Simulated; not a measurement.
**H₃O (doublet): one geometry, many settings at distance O1–H3 along a hydrogen transfer = 1.121 Å**

What do other methods and options give for H₃O (doublet) at this geometry, and how long do they take?

The runs use an electronic-structure code, Gaussian basis; the settings change from run to run.

8 further runs of the same task are left out: 1 for a mislabelled method, 7 that didn't finish.

### Step 1. The system

The geometry derives from fragments relaxed apart (PBE0/def2-TZVP) and kept rigid, so it is no stationary point. A hydrogen atom is moved between rigid fragments.

4 atoms, charge 0, spin multiplicity 2.

Atoms are counted from 1 here; the program's logs count them from 0.

Bond lengths: O1–H2 0.960 Å, O1–H3 1.121 Å, H3–H4 0.810 Å. Angles: H2–O1–H3 105.1°, O1–H3–H4 180.0°.

Coordinates:

| atom | x (Å) | y (Å) | z (Å) |
| --- | --- | --- | --- |
| O1 | -0.1485 | -0.0491 | 0.0000 |
| H2 | -0.3978 | 0.8775 | 0.0000 |
| H3 | 0.9725 | -0.0491 | 0.0000 |
| H4 | 1.7825 | -0.0491 | 0.0000 |

### Step 2. CASCI(9,5)/6-31G

Contents of in.yaml:

```yaml
crystal:
  periodic: [false, false, false]
  atoms:
    - {symbol: O, position_ang: [-0.148500, -0.049094, 0.000000]}
    - {symbol: H, position_ang: [-0.397809, 0.877481, 0.000000]}
    - {symbol: H, position_ang: [0.972500, -0.049094, 0.000000]}
    - {symbol: H, position_ang: [1.782500, -0.049094, 0.000000]}
basis:
  gaussian: {orbitals: 6-31G}
magnetization: {spin_polarized: false, initial_magnetization: 1}
correlation: {active_space: {window: {electrons: 9, orbitals: 5}, fixed_orbitals: true}}
output: {forces: true}
```

Started as:

```
dft run in.yaml --threads 1 --pin off --events-out ev --progress --plain --max-ram 2393MiB
```

Standard output:

```text
Functional definition: HF
  name "HF"
  cite "Fock, Z. Phys. 61, 126 (1930) doi:10.1007/BF01340294"
  parent pbe
  exchange = exact_x
  correlation = 0
171 factors; integrals over basis functions are off by at most 8.4e-4 eV
mean field evaluation 1: about -2078.0702 eV, gradient 2.5e1 eV
mean field evaluation 2: about -2078.0726 eV, gradient 2.5e1 eV
mean field evaluation 4: about -2079.6584 eV, gradient 1.3e0 eV
mean field evaluation 8: about -2079.6743 eV, gradient 1.9e-1 eV
mean field evaluation 16: about -2078.3071 eV, gradient 1.1e0 eV
mean field evaluation 32: about -2078.3120 eV, gradient 5.5e-6 eV
mean field -2079.67614314 eV, -76.4266886054 hartree, gradient 2.8e-6 eV, S^2 0.750000; 4 other end points of the search recorded, 0 dependent functions left out
reference -2079.67614314 eV, -76.4266886054 hartree; 6, 5 occupied and 9, 10 virtual orbitals, 171 factors
state -2079.67614314 eV, -76.4266886054 hartree
the calculation of the forces begins
Total energy: -2079.67614314 eV, -76.4266886054 hartree
Atom 0 at    -0.148500    -0.049094     0.000000 Å, force    -1.881103     0.001387     0.000000 eV/Å
Atom 1 at    -0.397809     0.877481     0.000000 Å, force    -0.063416     0.165310     0.000000 eV/Å
Atom 2 at     0.972500    -0.049094     0.000000 Å, force     0.124205    -0.375734    -0.000000 eV/Å
Atom 3 at     1.782500    -0.049094     0.000000 Å, force     1.820314     0.209037    -0.000000 eV/Å
Dipole moment:     0.100415     0.429188     0.000000 e Å
```

Run time: 0.15 s. Hardware: 1 thread of Intel Xeon Platinum 8488C, shared host.

From the report: 4 determinants; active occupations 2.00, 2.00, 2.00, 2.00, 1.00. With so small a space the active step adds no correlation: the energy is the mean field's.

### Step 3. CASCI(1,6)/6-31G

in.yaml: that of step 2 with these lines changed.

```diff
@@ -10,3 +10,2 @@
 magnetization: {spin_polarized: false, initial_magnetization: 1}
-correlation: {active_space: {window: {electrons: 9, orbitals: 5}, fixed_orbitals: true}}
-output: {forces: true}
+correlation: {active_space: {window: {electrons: 1, orbitals: 6}, fixed_orbitals: true}}
```

Same command.

Standard output:

```text
Functional definition: HF
  name "HF"
  cite "Fock, Z. Phys. 61, 126 (1930) doi:10.1007/BF01340294"
  parent pbe
  exchange = exact_x
  correlation = 0
171 factors; integrals over basis functions are off by at most 8.4e-4 eV
mean field evaluation 1: about -2078.0702 eV, gradient 2.5e1 eV
mean field evaluation 2: about -2078.0726 eV, gradient 2.5e1 eV
mean field evaluation 4: about -2079.6584 eV, gradient 1.3e0 eV
mean field evaluation 8: about -2079.6743 eV, gradient 1.9e-1 eV
mean field evaluation 16: about -2078.3071 eV, gradient 1.1e0 eV
mean field evaluation 32: about -2078.3120 eV, gradient 5.5e-6 eV
mean field -2079.67614314 eV, -76.4266886054 hartree, gradient 2.8e-6 eV, S^2 0.750000; 4 other end points of the search recorded, 0 dependent functions left out
reference -2079.67614314 eV, -76.4266886054 hartree; 6, 5 occupied and 9, 10 virtual orbitals, 171 factors
state -2079.67614314 eV, -76.4266886054 hartree
Total energy: -2079.67614314 eV, -76.4266886054 hartree
```

Run time: 0.09 s. Hardware: 1 thread of Intel Xeon Platinum 8488C, shared host.

From the report: 5 determinants; active occupations 1.00, 0.00, 0.00, 0.00, 0.00, 0.00. With so small a space the active step adds no correlation: the energy is the mean field's.

### Step 4. CASSCF(3,3)/6-31G

in.yaml: that of step 3 with these lines changed.

```diff
@@ -10,2 +10,3 @@
 magnetization: {spin_polarized: false, initial_magnetization: 1}
-correlation: {active_space: {window: {electrons: 1, orbitals: 6}, fixed_orbitals: true}}
+correlation: {active_space: {window: {electrons: 3, orbitals: 3}, states: [{multiplicity: 2, weights: [1, 1, 1]}, {multiplicity: 4, weights: [1]}]}}
+accuracy: high
```

Launched as before.

Standard output:

```text
Functional definition: HF
  name "HF"
  cite "Fock, Z. Phys. 61, 126 (1930) doi:10.1007/BF01340294"
  parent pbe
  exchange = exact_x
  correlation = 0
282 factors; integrals over basis functions are off by at most 3.4e-9 eV
mean field evaluation 1: about -2078.0702 eV, gradient 2.5e1 eV
mean field evaluation 2: about -2078.0726 eV, gradient 2.5e1 eV
mean field evaluation 4: about -2079.6585 eV, gradient 1.3e0 eV
mean field evaluation 8: about -2079.6744 eV, gradient 1.9e-1 eV
mean field evaluation 16: about -2079.6762 eV, gradient 1.5e-8 eV
mean field evaluation 32: about -2079.6668 eV, gradient 3.9e-1 eV
mean field -2079.67618454 eV, -76.4266901266 hartree, gradient 1.5e-8 eV, S^2 0.750000; 4 other end points of the search recorded, 0 dependent functions left out
reference -2079.67618454 eV, -76.4266901266 hartree; 6, 5 occupied and 9, 10 virtual orbitals, 282 factors
state -2078.91469311 eV, -76.3987058329 hartree
state -2078.04283607 eV, -76.3666656774 hartree
state -2070.63451940 eV, -76.0944150614 hartree
state -2071.61666299 eV, -76.1305081726 hartree
Total energy: -2074.80217789 eV, -76.2475736861 hartree
```

Wall time 0.18 s (1 thread of Intel Xeon Platinum 8488C, shared host).

From the report: 9 determinants; active occupations (of the averaged states) 1.25, 1.25, 0.50.

### Step 5. CCSD(T)/6-31G*

Contents of in.yaml:

```yaml
crystal:
  periodic: [false, false, false]
  atoms:
    - {symbol: O, position_ang: [-0.148500, -0.049094, 0.000000]}
    - {symbol: H, position_ang: [-0.397809, 0.877481, 0.000000]}
    - {symbol: H, position_ang: [0.972500, -0.049094, 0.000000]}
    - {symbol: H, position_ang: [1.782500, -0.049094, 0.000000]}
basis:
  gaussian: {orbitals: "6-31G*"}
magnetization: {spin_polarized: true, initial_magnetization: 1}
hamiltonian: {xc: {name: PBE}}
correlation: {method: ccsd_t, electrons: outside_noble_gas}
accuracy: high
```

Launched as before.

Standard output (excerpt; [...] marks lines left out):

```text
Functional definition: PBE
  name "PBE"
  cite "Perdew, Burke & Ernzerhof, Phys. Rev. Lett. 77, 3865 (1996) doi:10.1103/PhysRevLett.77.3865"
  parent pbe
[...]
370 factors; integrals over basis functions are off by at most 2.7e-9 eV
[...]
mean field -2089.76783904 eV, -76.7975515892 hartree, gradient 2.9e-8 eV, S^2 0.753354; 4 other end points of the search recorded, 0 dependent functions left out
1 core orbitals not correlated: weight in the atoms' cores, before any rotation towards them, 1.000 or more for the frozen orbitals, at most 0.000 for the correlated occupied ones
reference -2080.22917580 eV, -76.4470121805 hartree; 5, 4 occupied and 15, 16 virtual orbitals, 370 factors
second order -5.34841903 eV of doubles, -0.20392208 eV of singles
cycle   1  -5.58250005 eV  change   -2.9e-2 eV  update   4.4e-2
[...]
cycle  21  -5.75458887 eV  change  -5.6e-10 eV  update  6.8e-10
perturbative correction -0.07909096 eV, -0.0029065390 hartree
Total energy: -2086.06285562 eV, -76.6613959597 hartree
```

Run time: 1.9 s. Hardware: 1 thread of Intel Xeon Platinum 8488C, shared host.

From the report: ⟨S²⟩ of the determinant 0.753 (pure doublet: 0.75); correlation -5.8337 eV; T1 0.016; largest double amplitude 0.05. The orbitals are Kohn-Sham ones, so correlation energy and T1 don't compare with those on Hartree-Fock orbitals.

### Step 6. BCCD(T) on UHF/6-31G

in.yaml: that of step 5 with these lines changed.

```diff
@@ -8,6 +8,7 @@
 basis:
-  gaussian: {orbitals: "6-31G*"}
+  gaussian: {orbitals: 6-31G}
 magnetization: {spin_polarized: true, initial_magnetization: 1}
-hamiltonian: {xc: {name: PBE}}
-correlation: {method: ccsd_t, electrons: outside_noble_gas}
+correlation: {method: bccd_t, electrons: outside_noble_gas, diis_vectors: 12}
 accuracy: high
+scf: {omitted_lower_state_checks: [cluster_reference]}
+output: {forces: true}
```

Same command.

Standard output (excerpt; [...] marks lines left out):

```text
Functional definition: HF
  name "HF"
  cite "Fock, Z. Phys. 61, 126 (1930) doi:10.1007/BF01340294"
  parent pbe
[...]
282 factors; integrals over basis functions are off by at most 3.4e-9 eV
[...]
mean field -2080.00469195 eV, -76.4387625515 hartree, gradient 2.1e-8 eV, S^2 0.781538; 4 other end points of the search recorded, 0 dependent functions left out
1 core orbitals not correlated: weight in the atoms' cores, before any rotation towards them, 1.000 or more for the frozen orbitals, at most 0.000 for the correlated occupied ones
reference -2080.00469195 eV, -76.4387625515 hartree; 5, 4 occupied and 9, 10 virtual orbitals, 282 factors
second order -3.43196251 eV of doubles, -0.00000000 eV of singles
cycle   1  -3.60389381 eV  change   -1.7e-1 eV  update   5.1e-2
[...]
cycle  20  -3.79528403 eV  change  -4.5e-10 eV  update  9.9e-10
perturbative correction -0.04586087 eV, -0.0016853558 hartree
[...]
Total energy: -2083.84583685 eV, -76.5799220228 hartree
Atom 0 at    -0.148500    -0.049094     0.000000 Å, force    -1.334343    -1.352550    -0.000000 eV/Å
Atom 1 at    -0.397809     0.877481     0.000000 Å, force    -0.389354     1.475501    -0.000000 eV/Å
Atom 2 at     0.972500    -0.049094     0.000000 Å, force    -1.226578    -0.301864    -0.000000 eV/Å
Atom 3 at     1.782500    -0.049094     0.000000 Å, force     2.950275     0.178912     0.000000 eV/Å
Dipole moment:     0.140911     0.403691     0.000000 e Å
Checks for a lower state left out: cluster_reference
```

Run time: 0.84 s. Hardware: 1 thread of Intel Xeon Platinum 8488C, shared host.

From the report: ⟨S²⟩ of the determinant 0.782 (pure doublet: 0.75); correlation -3.8411 eV; largest double amplitude 0.05.

### Step 7. CCSD on UHF/6-31G

in.yaml: that of step 6 with these lines changed.

```diff
@@ -10,5 +10,3 @@
 magnetization: {spin_polarized: true, initial_magnetization: 1}
-correlation: {method: bccd_t, electrons: outside_noble_gas, diis_vectors: 12}
-accuracy: high
-scf: {omitted_lower_state_checks: [cluster_reference]}
+correlation: {method: ccsd, electrons: outside_noble_gas, diis_vectors: 2}
 output: {forces: true}
```

Same command.

Standard output (excerpt; [...] marks lines left out):

```text
Functional definition: HF
  name "HF"
  cite "Fock, Z. Phys. 61, 126 (1930) doi:10.1007/BF01340294"
  parent pbe
[...]
171 factors; integrals over basis functions are off by at most 8.4e-4 eV
[...]
mean field -2080.00465268 eV, -76.4387611082 hartree, gradient 2.3e-6 eV, S^2 0.781538; 4 other end points of the search recorded, 0 dependent functions left out
determinant -2080.00465268 eV, -76.4387611082 hartree, with singles and doubles -2083.80913966 eV, -76.5785734259 hartree
determinant -2078.35586904 eV, -76.3781694270 hartree, with singles and doubles -2081.62201435 eV, -76.4981980534 hartree
1 core orbitals not correlated: weight in the atoms' cores, before any rotation towards them, 1.000 or more for the frozen orbitals, at most 0.000 for the correlated occupied ones
reference -2080.00465268 eV, -76.4387611082 hartree; 5, 4 occupied and 9, 10 virtual orbitals, 171 factors
second order -3.43188678 eV of doubles, -0.00000000 eV of singles
cycle   1  -3.80442341 eV  change    6.4e-5 eV  update   5.8e-4
[...]
cycle   9  -3.80452842 eV  change    1.7e-6 eV  update   1.1e-6
[...]
Total energy: -2083.80918110 eV, -76.5785749489 hartree
Atom 0 at    -0.148500    -0.049094     0.000000 Å, force    -1.348194    -1.307083     0.000000 eV/Å
Atom 1 at    -0.397809     0.877481     0.000000 Å, force    -0.375985     1.427814     0.000000 eV/Å
Atom 2 at     0.972500    -0.049094     0.000000 Å, force    -1.206044    -0.297187     0.000000 eV/Å
Atom 3 at     1.782500    -0.049094     0.000000 Å, force     2.930223     0.176456    -0.000000 eV/Å
Dipole moment:     0.141351     0.405524    -0.000000 e Å
```

Run time: 0.39 s. Hardware: 1 thread of Intel Xeon Platinum 8488C, shared host.

From the report: ⟨S²⟩ of the determinant 0.782 (pure doublet: 0.75); correlation -3.8045 eV; T1 0.018; largest double amplitude 0.05.

### Step 8. CISDT/6-31G

in.yaml: that of step 7 with these lines changed.

```diff
@@ -9,4 +9,3 @@
   gaussian: {orbitals: 6-31G}
-magnetization: {spin_polarized: true, initial_magnetization: 1}
-correlation: {method: ccsd, electrons: outside_noble_gas, diis_vectors: 2}
-output: {forces: true}
+magnetization: {spin_polarized: false, initial_magnetization: 1}
+correlation: {active_space: {ras: {orbitals: [5, 1, 9], electrons: 11, max_holes: 3, max_particles: 3}, fixed_orbitals: true}}
```

The command is unchanged.

Standard output:

```text
Functional definition: HF
  name "HF"
  cite "Fock, Z. Phys. 61, 126 (1930) doi:10.1007/BF01340294"
  parent pbe
  exchange = exact_x
  correlation = 0
171 factors; integrals over basis functions are off by at most 8.4e-4 eV
mean field evaluation 1: about -2078.0702 eV, gradient 2.5e1 eV
mean field evaluation 2: about -2078.0726 eV, gradient 2.5e1 eV
mean field evaluation 4: about -2079.6584 eV, gradient 1.3e0 eV
mean field evaluation 8: about -2079.6743 eV, gradient 1.9e-1 eV
mean field evaluation 16: about -2078.3071 eV, gradient 1.1e0 eV
mean field evaluation 32: about -2078.3120 eV, gradient 5.5e-6 eV
mean field -2079.67614314 eV, -76.4266886054 hartree, gradient 2.8e-6 eV, S^2 0.750000; 4 other end points of the search recorded, 0 dependent functions left out
reference -2079.67614314 eV, -76.4266886054 hartree; 6, 5 occupied and 9, 10 virtual orbitals, 171 factors
state -2083.74837636 eV, -76.5763404159 hartree
Total energy: -2083.74837636 eV, -76.5763404159 hartree
```

Run time: 1.2 s. Hardware: 1 thread of Intel Xeon Platinum 8488C, shared host.

From the report: 43,519 determinants.

### Step 9. CCSDT(Q) on ROHF/def2-mTZVP

in.yaml: that of step 8 with these lines changed.

```diff
@@ -8,4 +8,5 @@
 basis:
-  gaussian: {orbitals: 6-31G}
+  gaussian: {orbitals: def2-mTZVP}
 magnetization: {spin_polarized: false, initial_magnetization: 1}
-correlation: {active_space: {ras: {orbitals: [5, 1, 9], electrons: 11, max_holes: 3, max_particles: 3}, fixed_orbitals: true}}
+correlation: {method: ccsdt_q, electrons: outside_noble_gas, diis_vectors: 12}
+scf: {lower_state_search: light}
```

Same command.

Standard output (excerpt; [...] marks lines left out):

```text
Functional definition: HF
  name "HF"
  cite "Fock, Z. Phys. 61, 126 (1930) doi:10.1007/BF01340294"
  parent pbe
[...]
508 factors; integrals over basis functions are off by at most 2.4e-7 eV
[...]
mean field -2081.30313478 eV, -76.4864794452 hartree, gradient 2.4e-6 eV, S^2 0.750000; 4 other end points of the search recorded, 0 dependent functions left out
determinant -2081.30313478 eV, -76.4864794452 hartree, with singles and doubles -2087.74279458 eV, -76.7231325777 hartree
determinant -2079.86026714 eV, -76.4334550374 hartree, with singles and doubles -2085.34489511 eV, -76.6350113979 hartree
1 core orbitals not correlated: weight in the atoms' cores, before any rotation towards them, 1.000 or more for the frozen orbitals, at most 0.000 for the correlated occupied ones
reference -2081.30313478 eV, -76.4864794452 hartree; 5, 4 occupied and 27, 28 virtual orbitals, 508 factors
second order -6.01305116 eV of doubles, -0.18961233 eV of singles
cycle   1  -6.21058649 eV  change   -1.2e-3 eV  update   6.5e-2
[...]
cycle  15  -6.60707231 eV  change   -1.9e-7 eV  update   5.4e-7
perturbative correction -0.01312136 eV, -0.0004822011 hartree
Total energy: -2087.92332845 eV, -76.7297670752 hartree
```

Wall time 18 s (1 thread of Intel Xeon Platinum 8488C, shared host); peak memory 0.27 GiB.

From the report: correlation -6.6202 eV; T1 0.022; largest double amplitude 0.05.

### Step 10. All runs side by side

Where basis and cores are those of an earlier FCI/6-31G run (-2083.8631 eV), and the state is the same kind, the miss against it is given.

| level | correlated | functions | energy (eV) | from FCI (meV) | time |
| --- | --- | --- | --- | --- | --- |
| CASCI(9,5)/6-31G |  | 15 | -2079.6761 | 4186.9 | 0.15 s |
| CASCI(1,6)/6-31G |  | 15 | -2079.6761 | 4186.9 | 0.09 s |
| CASSCF(3,3)/6-31G (mean of several states) |  | 15 | -2074.8022 |  | 0.18 s |
| CCSD(T)/6-31G* (on PBE orbitals) | outside noble gas | 21 | -2086.0629 |  | 1.9 s |
| BCCD(T) on UHF/6-31G | outside noble gas | 15 | -2083.8458 | 17.2 | 0.84 s |
| CCSD on UHF/6-31G | outside noble gas | 15 | -2083.8092 | 53.9 | 0.39 s |
| CISDT/6-31G | all | 15 | -2083.7484 |  | 1.2 s |
| CCSDT(Q) on ROHF/def2-mTZVP | outside noble gas | 33 | -2087.9233 |  | 18 s |

### Step 11. Outcome

| quantity | value |
| --- | --- |
| runs | 8 |
| quickest | CASCI(1,6)/6-31G, 0.09 s |
| slowest | CCSDT(Q) on ROHF/def2-mTZVP, 18 s |

Total energies in different bases, with other cores or another treatment of relativity can't be set against each other. CCSDT(Q) on ROHF/def2-mTZVP took 195 times as long as CASCI(1,6)/6-31G; the jobs differ in more than the method. Among the correlated runs with a miss given, it spans +17 to +54 meV. Hartree-Fock, CASSCF and CASCI lack dynamic correlation by design.
